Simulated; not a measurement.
# Si2F (quartet): inputs that go wrong at a displaced geometry (v1)

3 inputs are run for Si2F (quartet) as typed; the log has to tell whether the result can be used and what must change.

Computed with an electronic-structure code, Gaussian basis. Level: the settings change from run to run.

31 further runs of the same task are left out: 10 for a known fault of the program, 10 that didn't finish, 11 set aside as unsound or not needed.

**1. The geometry**

The geometry is a PBE0/def2-TZVP stationary point (not a proven minimum) with its atoms shifted at random (size 0.040 Å).

3 atoms, charge 0, spin multiplicity 4.

Atoms are counted from 1 here; the program's logs count them from 0.

Bond lengths: F1–Si2 1.604 Å, Si2–Si3 2.354 Å. Angles: F1–Si2–Si3 114.6°.

**2. Input 1**

in.yaml reads:

```yaml
crystal:
  periodic: [false, false, false]
  atoms:
    - {symbol: F, position_ang: [-0.017298, -0.616294, 1.645445]}
    - {symbol: Si, position_ang: [-0.018131, 0.568254, 0.563984]}
    - {symbol: Si, position_ang: [0.029833, -0.151363, -1.677043]}
basis:
  gaussian: {orbitals: cc-pVDZ}
magnetization: {spin_polarized: false, initial_magnetization: 3}
correlation: {method: sc_nevpt2, electrons: outside_noble_gas, active_space: {window: {electrons: 3, orbitals: 4}}}
output: {forces: true}
```

Launch:

```sh
$ dft run in.yaml --threads 1 --pin off --events-out ev --progress --plain --max-ram 2393MiB
```

Log:

```text
Functional definition: HF
  name "HF"
  cite "Fock, Z. Phys. 61, 126 (1930) doi:10.1007/BF01340294"
  parent pbe
  exchange = exact_x
  correlation = 0
499 factors; integrals over basis functions are off by at most 8.5e-4 eV
mean field evaluation 1: about -18427.3287 eV, gradient 2.4e1 eV
mean field evaluation 2: about -18427.3654 eV, gradient 2.4e1 eV
mean field evaluation 4: about -18428.7786 eV, gradient 1.4e0 eV
mean field evaluation 8: about -18428.8077 eV, gradient 1.3e-1 eV
mean field evaluation 16: about -18427.7850 eV, gradient 5.3e0 eV
mean field evaluation 32: about -18428.7990 eV, gradient 5.3e-1 eV
mean field -18428.80819865 eV, -677.2462098056 hartree, gradient 2.8e-6 eV, S^2 3.750000; 4 other end points of the search recorded, 0 dependent functions left out
reference -18428.80819865 eV, -677.2462098056 hartree; 20, 17 occupied and 30, 33 virtual orbitals, 499 factors
state -18428.80819865 eV, -677.2462098056 hartree
state -18428.80819865 eV, -677.2462098056 hartree; corrected -18437.72591333 eV, -677.5739297754 hartree
WARN: 1 active orbitals are nearly empty or full. The corrections depend on them more than the energy does, and are more stable in an active space without them
the calculation of the forces begins
Error: an active orbital is full or empty, and SC-NEVPT2 has no forces then: leave it out of the active space
```

Wall time 4.4 s (1 thread of AMD EPYC, shared host).

Diagnosis: The run stopped with an error. It says: «an active orbital is full or empty, and SC-NEVPT2 has no forces then: leave it out of the active space». Cure: drop the forces, or choose an active space whose orbitals are all partly filled.

**3. Input 2**

in.yaml reads:

```yaml
crystal:
  periodic: [false, false, false]
  atoms:
    - {symbol: F, position_ang: [-0.017298, -0.616294, 1.645445]}
    - {symbol: Si, position_ang: [-0.018131, 0.568254, 0.563984]}
    - {symbol: Si, position_ang: [0.029833, -0.151363, -1.677043]}
basis:
  gaussian: {orbitals: 6-31G}
magnetization: {spin_polarized: false, initial_magnetization: 3}
correlation: {active_space: {window: {electrons: 5, orbitals: 5}, states: [{multiplicity: 4, weights: [1, 1]}], root: 5}}
```

The command is unchanged.

Log:

```text
Error: the active space averages no state 5, counted from zero
```

Wall time 0.04 s (1 thread of AMD EPYC, shared host).

What is wrong: The run was refused. The root asked for lies beyond the states averaged. To mend it, average more states or name a lower root.

**4. Input 3**

in.yaml reads:

```yaml
crystal:
  periodic: [false, false, false]
  atoms:
    - {symbol: F, position_ang: [-0.017298, -0.616294, 1.645445]}
    - {symbol: Si, position_ang: [-0.018131, 0.568254, 0.563984]}
    - {symbol: Si, position_ang: [0.029833, -0.151363, -1.677043]}
basis:
  gaussian: {orbitals: def2-mTZVP, point_charges: [{charge: -0.50, position_ang: [3.661, -0.741, -0.658]}]}
magnetization: {spin_polarized: false, initial_magnetization: 3}
hamiltonian: {xc: pbe0}
correlation: {method: sc_nevpt2, electrons: valence, active_space: {window: {electrons: 5, orbitals: 5}}}
accuracy: high
scf: {lower_state_search: full}
```

Launched as before.

Log:

```text
Error: invalid value for `correlation.active_space`: it starts from restricted Hartree–Fock orbitals; set hamiltonian.xc: hf without magnetization.spin_polarized
```

It took 0.03 s on 1 thread of AMD EPYC, shared host.

What is wrong: The run was refused. An active space is asked on a functional's orbitals. Fix: start from Hartree-Fock.

**5. Summary**

```
input                   level                ended                                                                                                   cause    time
    1     NEVPT2(3,4)/cc-pVDZ  stopped by an error  an active orbital is full or empty, and SC-NEVPT2 has no forces then: leave it out of the active space   4.4 s
    2       CASSCF(5,5)/6-31G              refused                                                      the root asked for lies beyond the states averaged  0.04 s
    3  NEVPT2(5,5)/def2-mTZVP              refused                                                     an active space is asked on a functional's orbitals  0.03 s
```

1 stopped by an error, 2 refused.
